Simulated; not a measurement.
# AlN2 (doublet): correlated methods under varied settings at a displaced geometry (v2)

Aim: run AlN2 (doublet) at one geometry under a spread of methods and options, and see what each costs and gives.

Program: an electronic-structure code, Gaussian basis. Level of theory: the settings change from run to run. These are calculated values, not measurements.

36 further runs of the same task are left out: 14 for a known fault of the program, 9 that didn't finish, 13 set aside as unsound or not needed.

### 1 The system

The geometry is a PBE0/def2-TZVP stationary point (not a proven minimum) with its atoms shifted at random (size 0.100 Å).

3 atoms, charge 0, spin multiplicity 2.

Atoms are counted from 1 here; the program's logs count them from 0.

Bond lengths: N1–Al2 1.864 Å, Al2–N3 1.750 Å. Angles: N1–Al2–N3 172.3°.

### 2 CCSD(T) on ROHF/6-31G

in.yaml reads:

```yaml
crystal:
  periodic: [false, false, false]
  atoms:
    - {symbol: N, position_ang: [0.084376, 0.005225, 1.820498]}
    - {symbol: Al, position_ang: [-0.080498, 0.013599, -0.036409]}
    - {symbol: N, position_ang: [-0.003878, -0.018825, -1.784089]}
basis:
  gaussian: {orbitals: 6-31G}
magnetization: {spin_polarized: false, initial_magnetization: 1}
correlation: {method: ccsd_t, electrons: outside_noble_gas, diis_vectors: 2}
accuracy: high
```

Launch:

```bash
$ dft run in.yaml --threads 1 --pin off --events-out ev --progress --plain --max-ram 2393MiB
```

Log:

```text
Functional definition: HF
  name "HF"
  cite "Fock, Z. Phys. 61, 126 (1930) doi:10.1007/BF01340294"
  parent pbe
  exchange = exact_x
  correlation = 0
706 factors; integrals over basis functions are off by at most 3.5e-9 eV
mean field evaluation 1: about -9525.0782 eV, gradient 5.1e1 eV
mean field evaluation 2: about -9525.1388 eV, gradient 5.1e1 eV
mean field evaluation 4: about -9532.2718 eV, gradient 2.2e1 eV
mean field evaluation 8: about -9535.9405 eV, gradient 1.8e0 eV
mean field evaluation 16: about -9536.0647 eV, gradient 5.2e0 eV
mean field evaluation 32: about -9536.4326 eV, gradient 6.5e-1 eV
mean field evaluation 64: about -9536.6856 eV, gradient 1.2e-4 eV
mean field evaluation 96: about -9525.0637 eV, gradient 5.1e1 eV
mean field evaluation 128: about -9536.3561 eV, gradient 6.4e-6 eV
mean field evaluation 160: about -9536.3919 eV, gradient 1.6e-2 eV
mean field evaluation 192: about -9536.3561 eV, gradient 1.5e-4 eV
mean field evaluation 224: about -9536.6842 eV, gradient 3.1e-1 eV
mean field evaluation 256: about -9528.3117 eV, gradient 4.0e1 eV
mean field evaluation 288: about -9536.6852 eV, gradient 2.9e-3 eV
mean field evaluation 320: about -9536.6816 eV, gradient 3.0e-1 eV
mean field evaluation 352: about -9536.3883 eV, gradient 1.3e-1 eV
mean field evaluation 384: about -9531.0956 eV, gradient 2.8e1 eV
mean field evaluation 416: about -9535.0991 eV, gradient 6.9e0 eV
mean field evaluation 448: about -9536.3878 eV, gradient 5.0e-3 eV
mean field evaluation 480: about -9536.6513 eV, gradient 1.0e0 eV
mean field evaluation 512: about -9536.3919 eV, gradient 7.1e-4 eV
mean field evaluation 544: about -9531.5688 eV, gradient 2.2e1 eV
mean field evaluation 576: about -9533.3559 eV, gradient 1.1e-1 eV
mean field evaluation 608: about -9536.3878 eV, gradient 6.8e-4 eV
mean field evaluation 640: about -9534.2740 eV, gradient 1.5e1 eV
mean field evaluation 672: about -9536.0031 eV, gradient 6.5e0 eV
mean field evaluation 704: about -9534.1710 eV, gradient 4.8e-1 eV
mean field evaluation 736: about -9534.4788 eV, gradient 9.8e-4 eV
mean field evaluation 768: about -9531.2952 eV, gradient 1.3e0 eV
mean field evaluation 800: about -9533.2810 eV, gradient 1.5e-1 eV
mean field evaluation 832: about -9528.8923 eV, gradient 2.6e1 eV
mean field evaluation 864: about -9535.1422 eV, gradient 2.3e0 eV
mean field evaluation 896: about -9536.1819 eV, gradient 2.8e0 eV
mean field evaluation 928: about -9536.3878 eV, gradient 6.5e-3 eV
mean field evaluation 960: about -9535.9650 eV, gradient 1.1e0 eV
mean field evaluation 992: about -9536.0098 eV, gradient 2.3e-2 eV
mean field evaluation 1024: about -9536.6498 eV, gradient 1.4e0 eV
mean field evaluation 1056: about -9531.4185 eV, gradient 9.6e-4 eV
mean field evaluation 1088: about -9529.6731 eV, gradient 4.2e0 eV
mean field evaluation 1120: about -9536.3455 eV, gradient 4.9e-1 eV
mean field evaluation 1152: about -9536.3561 eV, gradient 5.0e-3 eV
mean field evaluation 1184: about -9534.1337 eV, gradient 1.0e0 eV
mean field evaluation 1216: about -9531.3366 eV, gradient 3.4e-1 eV
mean field evaluation 1248: about -9533.8695 eV, gradient 8.9e-1 eV
mean field evaluation 1280: about -9529.8713 eV, gradient 3.1e-2 eV
mean field evaluation 1312: about -9529.8610 eV, gradient 1.4e-3 eV
mean field evaluation 1344: about -9536.2818 eV, gradient 2.3e0 eV
mean field evaluation 1376: about -9536.3919 eV, gradient 1.6e-3 eV
mean field evaluation 1408: about -9535.2409 eV, gradient 5.1e-1 eV
mean field evaluation 1440: about -9535.6681 eV, gradient 1.1e-1 eV
mean field evaluation 1472: about -9536.3597 eV, gradient 9.7e-3 eV
mean field evaluation 1504: about -9534.4788 eV, gradient 2.8e-3 eV
mean field evaluation 1536: about -9536.6856 eV, gradient 8.3e-4 eV
mean field evaluation 1568: about -9536.0098 eV, gradient 1.1e-2 eV
mean field evaluation 1600: about -9534.2773 eV, gradient 3.8e0 eV
mean field evaluation 1632: about -9534.1558 eV, gradient 3.8e-1 eV
mean field evaluation 1664: about -9533.4719 eV, gradient 3.6e-3 eV
mean field evaluation 1696: about -9533.8040 eV, gradient 1.8e0 eV
mean field evaluation 1728: about -9534.2238 eV, gradient 1.1e1 eV
mean field evaluation 1760: about -9536.0041 eV, gradient 7.6e0 eV
mean field evaluation 1792: about -9536.3566 eV, gradient 2.7e-1 eV
mean field evaluation 1824: about -9534.4787 eV, gradient 1.0e-1 eV
mean field evaluation 1856: about -9536.0043 eV, gradient 5.1e-2 eV
mean field evaluation 1888: about -9533.2796 eV, gradient 4.6e-4 eV
mean field evaluation 1920: about -9535.7961 eV, gradient 2.2e0 eV
mean field evaluation 1952: about -9536.3557 eV, gradient 7.9e-2 eV
mean field evaluation 1984: about -9534.1500 eV, gradient 9.5e-3 eV
mean field evaluation 2016: about -9533.3026 eV, gradient 1.6e0 eV
mean field evaluation 2048: about -9534.1475 eV, gradient 5.5e-3 eV
mean field evaluation 2080: about -9530.3545 eV, gradient 3.3e1 eV
mean field evaluation 2112: about -9536.3597 eV, gradient 7.5e-3 eV
mean field evaluation 2144: about -9536.3878 eV, gradient 3.7e-4 eV
mean field evaluation 2176: about -9535.5859 eV, gradient 5.3e0 eV
mean field evaluation 2208: about -9534.4795 eV, gradient 2.5e-1 eV
mean field evaluation 2240: about -9536.3561 eV, gradient 4.2e-4 eV
mean field evaluation 2272: about -9536.4428 eV, gradient 5.1e0 eV
mean field evaluation 2304: about -9535.8413 eV, gradient 2.3e0 eV
mean field evaluation 2336: about -9535.2105 eV, gradient 1.1e0 eV
mean field evaluation 2368: about -9534.1490 eV, gradient 1.2e-1 eV
mean field evaluation 2400: about -9533.6096 eV, gradient 6.5e0 eV
mean field evaluation 2432: about -9533.1739 eV, gradient 5.4e0 eV
mean field evaluation 2464: about -9536.2362 eV, gradient 8.0e-1 eV
mean field -9536.68564288 eV, -350.4667331780 hartree, gradient 1.4e-10 eV, S^2 0.750000; 37 other end points of the search recorded, 0 dependent functions left out
mean field evaluation 2496: about -9525.4768 eV, gradient 3.7e1 eV
mean field evaluation 2528: about -9539.5021 eV, gradient 4.2e-1 eV
mean field evaluation 2560: about -9535.1047 eV, gradient 2.1e0 eV
mean field evaluation 2592: about -9539.6273 eV, gradient 2.5e-8 eV
mean field evaluation 2624: about -9539.4856 eV, gradient 3.8e-3 eV
mean field evaluation 2656: about -9539.5453 eV, gradient 8.3e-1 eV
mean field evaluation 2688: about -9539.2307 eV, gradient 3.9e-1 eV
mean field evaluation 2720: about -9534.8679 eV, gradient 2.8e-1 eV
mean field evaluation 2752: about -9534.8734 eV, gradient 1.4e-1 eV
mean field evaluation 2784: about -9539.0739 eV, gradient 3.3e-1 eV
mean field evaluation 2816: about -9539.6262 eV, gradient 6.3e-2 eV
mean field evaluation 2848: about -9534.8742 eV, gradient 6.4e0 eV
mean field evaluation 2880: about -9539.6269 eV, gradient 5.7e-2 eV
mean field evaluation 2912: about -9536.1055 eV, gradient 7.7e0 eV
mean field evaluation 2944: about -9535.7325 eV, gradient 2.5e0 eV
mean field evaluation 2976: about -9539.6255 eV, gradient 2.9e-1 eV
mean field evaluation 3008: about -9536.3561 eV, gradient 7.8e-3 eV
mean field evaluation 3040: about -9536.3582 eV, gradient 2.4e-1 eV
mean field evaluation 3072: about -9536.3597 eV, gradient 1.9e-7 eV
mean field evaluation 3104: about -9536.6840 eV, gradient 6.2e-5 eV
determinant -9536.68564288 eV, -350.4667331780 hartree, with singles and doubles -9543.54995760 eV, -350.7189920913 hartree
determinant -9536.68396240 eV, -350.4666714216 hartree, with singles and doubles -9543.55063500 eV, -350.7190169854 hartree
determinant -9536.39188429 eV, -350.4559377490 hartree, with singles and doubles -9542.70684680 eV, -350.6880083409 hartree
determinant -9536.38782827 eV, -350.4557886930 hartree, with singles and doubles -9542.70426972 eV, -350.6879136350 hartree
determinant -9536.35972520 eV, -350.4547559241 hartree, with singles and doubles -9543.66643028 eV, -350.7232723832 hartree
determinant -9536.35611136 eV, -350.4546231180 hartree, with singles and doubles -9543.66587183 eV, -350.7232518605 hartree
determinant -9536.00985046 eV, -350.4418982646 hartree, with singles and doubles -9542.36942656 eV, -350.6756083758 hartree
determinant -9536.00463010 eV, -350.4417064200 hartree, with singles and doubles -9542.36462534 eV, -350.6754319341 hartree
determinant -9535.66842471 eV, -350.4293510998 hartree, with singles and doubles -9542.57723369 eV, -350.6832451468 hartree
determinant -9535.66374557 eV, -350.4291791448 hartree, with singles and doubles -9542.58492179 eV, -350.6835276796 hartree
determinant -9535.21895558 eV, -350.4128334141 hartree, with singles and doubles -9542.41419538 eV, -350.6772535997 hartree
determinant -9535.21584872 eV, -350.4127192389 hartree, with singles and doubles -9542.40565652 eV, -350.6769398024 hartree
determinant -9534.48154377 eV, -350.3857340299 hartree, with singles and doubles -9542.37200510 eV, -350.6757031354 hartree
determinant -9534.47883178 eV, -350.3856343659 hartree, with singles and doubles -9542.36340893 eV, -350.6753872321 hartree
determinant -9534.15003658 eV, -350.3735513654 hartree, with singles and doubles -9541.56989911 eV, -350.6462262839 hartree
determinant -9534.14748906 eV, -350.3734577456 hartree, with singles and doubles -9541.56898571 eV, -350.6461927172 hartree
determinant -9533.89342774 eV, -350.3641211644 hartree, with singles and doubles -9541.20840961 eV, -350.6329417898 hartree
determinant -9533.89121492 eV, -350.3640398448 hartree, with singles and doubles -9541.20615512 eV, -350.6328589389 hartree
determinant -9533.47189216 eV, -350.3486300177 hartree, with singles and doubles -9539.26411548 eV, -350.5614902984 hartree
determinant -9533.35662479 eV, -350.3443940199 hartree, with singles and doubles -9538.96273188 eV, -350.5504146553 hartree
determinant -9533.27955489 eV, -350.3415617534 hartree, with singles and doubles -9538.91897500 eV, -350.5488066198 hartree
determinant -9536.68564288 eV, -350.4667331780 hartree, with singles and doubles -9544.31493203 eV, -350.7471043831 hartree
determinant -9536.68396240 eV, -350.4666714216 hartree, with singles and doubles -9544.29855865 eV, -350.7465026725 hartree
determinant -9536.35972520 eV, -350.4547559241 hartree, with singles and doubles -9544.70281677 eV, -350.7613588842 hartree
determinant -9536.35611136 eV, -350.4546231180 hartree, with singles and doubles -9544.68948819 eV, -350.7608690682 hartree
mean field evaluation 3136: about -9533.6182 eV, gradient 3.7e-1 eV
determinant -9533.62214766 eV, -350.3541518052 hartree, with singles and doubles -9543.41785199 eV, -350.7141372997 hartree
determinant -9533.62214766 eV, -350.3541518052 hartree, with singles and doubles -9543.71120085 eV, -350.7249176715 hartree
unrestricted determinant -9539.62732624 eV, -350.5748380478 hartree, S^2 2.4365
7 core orbitals not correlated: weight in the atoms' cores, before any rotation towards them, 1.000 or more for the frozen orbitals, at most 0.000 for the correlated occupied ones
reference -9536.35611136 eV, -350.4546231180 hartree; 7, 6 occupied and 17, 18 virtual orbitals, 706 factors
second order -6.15880571 eV of doubles, -0.01830059 eV of singles
cycle   1  -8.33338424 eV  change   -7.4e-6 eV  update   5.5e-6
cycle   2  -8.33338017 eV  change    4.1e-6 eV  update   5.2e-6
cycle   3  -8.33338060 eV  change   -4.3e-7 eV  update   4.1e-6
cycle   4  -8.33337909 eV  change    1.5e-6 eV  update   3.5e-6
cycle   5  -8.33337809 eV  change    1.0e-6 eV  update   3.0e-6
cycle   6  -8.33337841 eV  change   -3.3e-7 eV  update   1.6e-6
cycle   7  -8.33337759 eV  change    8.2e-7 eV  update   1.3e-6
cycle   8  -8.33337743 eV  change    1.6e-7 eV  update   1.1e-6
cycle   9  -8.33337615 eV  change    1.3e-6 eV  update   8.7e-7
cycle  10  -8.33337509 eV  change    1.1e-6 eV  update   9.3e-7
cycle  11  -8.33337462 eV  change    4.6e-7 eV  update   5.7e-7
cycle  12  -8.33337369 eV  change    9.3e-7 eV  update   4.7e-7
cycle  13  -8.33337246 eV  change    1.2e-6 eV  update   4.2e-7
cycle  14  -8.33337217 eV  change    2.9e-7 eV  update   2.9e-7
cycle  15  -8.33337164 eV  change    5.3e-7 eV  update   2.9e-7
cycle  16  -8.33337108 eV  change    5.6e-7 eV  update   2.2e-7
cycle  17  -8.33337088 eV  change    2.0e-7 eV  update   1.8e-7
cycle  18  -8.33337092 eV  change   -4.0e-8 eV  update   1.4e-7
cycle  19  -8.33337090 eV  change    2.6e-8 eV  update   1.4e-7
cycle  20  -8.33337103 eV  change   -1.4e-7 eV  update   9.6e-8
cycle  21  -8.33337112 eV  change   -8.5e-8 eV  update   7.2e-8
cycle  22  -8.33337137 eV  change   -2.5e-7 eV  update   5.8e-8
cycle  23  -8.33337143 eV  change   -6.6e-8 eV  update   2.9e-8
cycle  24  -8.33337149 eV  change   -5.5e-8 eV  update   2.1e-8
cycle  25  -8.33337154 eV  change   -4.9e-8 eV  update   1.3e-8
cycle  26  -8.33337153 eV  change    5.2e-9 eV  update   7.1e-9
cycle  27  -8.33337153 eV  change    3.7e-9 eV  update   4.4e-9
cycle  28  -8.33337152 eV  change    4.1e-9 eV  update   2.8e-9
cycle  29  -8.33337152 eV  change  -2.3e-10 eV  update   2.3e-9
cycle  30  -8.33337152 eV  change    1.7e-9 eV  update   1.9e-9
cycle  31  -8.33337152 eV  change   9.9e-10 eV  update   1.7e-9
cycle  32  -8.33337152 eV  change   8.4e-10 eV  update   1.3e-9
cycle  33  -8.33337152 eV  change    1.2e-9 eV  update   1.1e-9
perturbative correction -1.03007923 eV, -0.0378547135 hartree
WARN: the results are in doubt because among natural orbitals full CI differs from the method by +0.288 eV
Total energy: -9545.71956211 eV, -350.7987235863 hartree
In doubt: among natural orbitals full CI differs from the method by +0.288 eV
```

Run time: 14 s. Hardware: 1 thread of Intel Xeon 6975P-C, shared host.

From the report: correlation -9.3635 eV; T1 0.320; largest double amplitude 0.22. The program marks this result as in doubt; its last lines say why.

### 3 HF/cc-pVDZ

in.yaml: that of step 2 with these lines changed.

```diff
@@ -7,5 +7,5 @@
 basis:
-  gaussian: {orbitals: 6-31G}
+  gaussian: {orbitals: cc-pVDZ}
 magnetization: {spin_polarized: false, initial_magnetization: 1}
-correlation: {method: ccsd_t, electrons: outside_noble_gas, diis_vectors: 2}
-accuracy: high
+hamiltonian: {xc: hf}
+output: {orbitals: {seedname: orbitals}}
```

The command is unchanged.

Log:

```text
Functional definition: HF
  name "HF"
  cite "Fock, Z. Phys. 61, 126 (1930) doi:10.1007/BF01340294"
  parent pbe
  exchange = exact_x
  correlation = 0
454 factors; integrals over basis functions are off by at most 3.5e-4 eV
mean field evaluation 1: about -9525.6433 eV, gradient 5.5e1 eV
mean field evaluation 2: about -9525.6462 eV, gradient 5.5e1 eV
mean field evaluation 4: about -9536.6935 eV, gradient 1.7e1 eV
mean field evaluation 8: about -9538.4499 eV, gradient 1.1e0 eV
mean field evaluation 16: about -9538.5395 eV, gradient 5.2e-1 eV
mean field evaluation 32: about -9538.7103 eV, gradient 1.9e-2 eV
mean field evaluation 64: about -9538.7091 eV, gradient 1.6e-2 eV
mean field evaluation 96: about -9538.7068 eV, gradient 3.0e-3 eV
mean field evaluation 128: about -9538.3038 eV, gradient 1.8e0 eV
mean field evaluation 160: about -9537.5970 eV, gradient 1.8e0 eV
mean field evaluation 192: about -9537.6415 eV, gradient 4.5e0 eV
mean field evaluation 224: about -9535.4187 eV, gradient 6.9e0 eV
mean field evaluation 256: about -9538.5062 eV, gradient 2.0e-1 eV
mean field evaluation 288: about -9538.1029 eV, gradient 2.5e-1 eV
mean field evaluation 320: about -9530.1257 eV, gradient 4.3e1 eV
mean field evaluation 352: about -9532.6322 eV, gradient 1.6e1 eV
mean field evaluation 384: about -9531.2238 eV, gradient 8.9e0 eV
mean field evaluation 416: about -9538.7059 eV, gradient 1.2e-2 eV
mean field evaluation 448: about -9538.5081 eV, gradient 7.9e-3 eV
mean field evaluation 480: about -9527.0350 eV, gradient 1.4e1 eV
mean field -9538.71029121 eV, -350.5411376320 hartree, gradient 4.4e-6 eV, S^2 0.750000; 8 other end points of the search recorded, 0 dependent functions left out
reference -9538.71029121 eV, -350.5411376320 hartree; 14, 13 occupied and 32, 33 virtual orbitals, 454 factors
Total energy: -9538.71029121 eV, -350.5411376320 hartree
```

Run time: 1.9 s. Hardware: 1 thread of Intel Xeon 6975P-C, shared host.

### 4 NEVPT4(SD)(3,3)/STO-3G

in.yaml: that of step 3 with these lines changed.

```diff
@@ -7,5 +7,4 @@
 basis:
-  gaussian: {orbitals: cc-pVDZ}
+  gaussian: {orbitals: STO-3G}
 magnetization: {spin_polarized: false, initial_magnetization: 1}
-hamiltonian: {xc: hf}
-output: {orbitals: {seedname: orbitals}}
+correlation: {method: fic_nevpt4_sd, electrons: valence, active_space: {window: {electrons: 3, orbitals: 3}}}
```

Same command.

Log:

```text
Functional definition: HF
  name "HF"
  cite "Fock, Z. Phys. 61, 126 (1930) doi:10.1007/BF01340294"
  parent pbe
  exchange = exact_x
  correlation = 0
223 factors; integrals over basis functions are off by at most 3.2e-5 eV
mean field evaluation 1: about -9409.9200 eV, gradient 4.1e1 eV
mean field evaluation 2: about -9409.9316 eV, gradient 4.1e1 eV
mean field evaluation 4: about -9412.2910 eV, gradient 3.6e1 eV
mean field evaluation 8: about -9420.1186 eV, gradient 2.3e0 eV
mean field evaluation 16: about -9420.7057 eV, gradient 1.6e-2 eV
mean field evaluation 32: about -9420.9702 eV, gradient 9.9e-3 eV
mean field evaluation 64: about -9420.5095 eV, gradient 4.2e0 eV
mean field evaluation 96: about -9420.9716 eV, gradient 1.9e-1 eV
mean field evaluation 128: about -9420.6001 eV, gradient 8.3e-2 eV
mean field evaluation 160: about -9420.9702 eV, gradient 2.9e-3 eV
mean field evaluation 192: about -9420.9648 eV, gradient 2.9e-6 eV
mean field evaluation 224: about -9415.6817 eV, gradient 1.1e1 eV
mean field evaluation 256: about -9416.9181 eV, gradient 1.5e1 eV
mean field -9420.97024866 eV, -346.2142708752 hartree, gradient 1.7e-6 eV, S^2 0.750000; 18 other end points of the search recorded, 0 dependent functions left out
reference -9420.97024866 eV, -346.2142708752 hartree; 14, 13 occupied and 5, 6 virtual orbitals, 223 factors
state -9423.99232664 eV, -346.3253301926 hartree
state -9423.99232664 eV, -346.3253301926 hartree; corrected -9427.30834438 eV, -346.4471915970 hartree
state -9423.51246776 eV, -346.3076957040 hartree
state -9423.51246776 eV, -346.3076957040 hartree; corrected -9426.60160546 eV, -346.4212194207 hartree
state -9423.99232664 eV, -346.3253301926 hartree; corrected -9427.30834438 eV, -346.4471915970 hartree
the orbitals are reached from a further start. From the first start the search ends at -9423.51237621 eV, -346.3076923395 hartree
Total energy: -9427.30834438 eV, -346.4471915970 hartree
```

Run time: 1.6 s. Hardware: 1 thread of Intel Xeon 6975P-C, shared host.

From the report: 5 determinants; active occupations 1.13, 1.00, 0.87.

### 5 CASCI(5,5)/6-31G

in.yaml reads:

```yaml
crystal:
  periodic: [false, false, false]
  atoms:
    - {symbol: N, position_ang: [0.084376, 0.005225, 1.820498]}
    - {symbol: Al, position_ang: [-0.080498, 0.013599, -0.036409]}
    - {symbol: N, position_ang: [-0.003878, -0.018825, -1.784089]}
basis:
  gaussian: {orbitals: 6-31G}
magnetization: {spin_polarized: false, initial_magnetization: 1}
correlation: {active_space: {window: {electrons: 5, orbitals: 5}, fixed_orbitals: true}}
output: {forces: true}
```

Same command.

Log:

```text
Functional definition: HF
  name "HF"
  cite "Fock, Z. Phys. 61, 126 (1930) doi:10.1007/BF01340294"
  parent pbe
  exchange = exact_x
  correlation = 0
402 factors; integrals over basis functions are off by at most 9.4e-5 eV
mean field evaluation 1: about -9525.0978 eV, gradient 5.1e1 eV
mean field evaluation 2: about -9525.1452 eV, gradient 5.1e1 eV
mean field evaluation 4: about -9532.2862 eV, gradient 2.2e1 eV
mean field evaluation 8: about -9535.9411 eV, gradient 1.8e0 eV
mean field evaluation 16: about -9536.0831 eV, gradient 5.1e0 eV
mean field evaluation 32: about -9536.6148 eV, gradient 1.1e0 eV
mean field evaluation 64: about -9536.6855 eV, gradient 2.1e-2 eV
mean field evaluation 96: about -9536.3451 eV, gradient 4.2e-1 eV
mean field evaluation 128: about -9536.6752 eV, gradient 7.9e-1 eV
mean field evaluation 160: about -9536.6852 eV, gradient 5.7e-2 eV
mean field evaluation 192: about -9536.6854 eV, gradient 2.7e-2 eV
mean field evaluation 224: about -9536.6814 eV, gradient 3.0e-1 eV
mean field evaluation 256: about -9536.0268 eV, gradient 6.3e0 eV
mean field evaluation 288: about -9536.3876 eV, gradient 6.2e-6 eV
mean field evaluation 320: about -9533.3326 eV, gradient 5.4e-1 eV
mean field evaluation 352: about -9535.9871 eV, gradient 6.3e-1 eV
mean field evaluation 384: about -9536.3545 eV, gradient 3.0e-1 eV
mean field -9536.68542509 eV, -350.4667251745 hartree, gradient 1.6e-10 eV, S^2 0.750000; 19 other end points of the search recorded, 0 dependent functions left out
reference -9536.68542509 eV, -350.4667251745 hartree; 14, 13 occupied and 17, 18 virtual orbitals, 402 factors
state -9537.36638147 eV, -350.4917498598 hartree
the calculation of the forces begins
Total energy: -9537.36638147 eV, -350.4917498598 hartree
Atom 0 at     0.084376     0.005225     1.820498 Å, force     0.027564    -0.005633    -0.076878 eV/Å
Atom 1 at    -0.080498     0.013599    -0.036409 Å, force    -0.181524     0.061677     2.755205 eV/Å
Atom 2 at    -0.003878    -0.018825    -1.784089 Å, force     0.153960    -0.056043    -2.678327 eV/Å
Dipole moment:     0.003030     0.001345     0.171313 e Å
```

Wall time 1.8 s (1 thread of Intel Xeon 6975P-C, shared host).

From the report: 52 determinants; active occupations 1.96, 1.89, 1.00, 0.10, 0.04.

(Continued in part 2 of 2.)
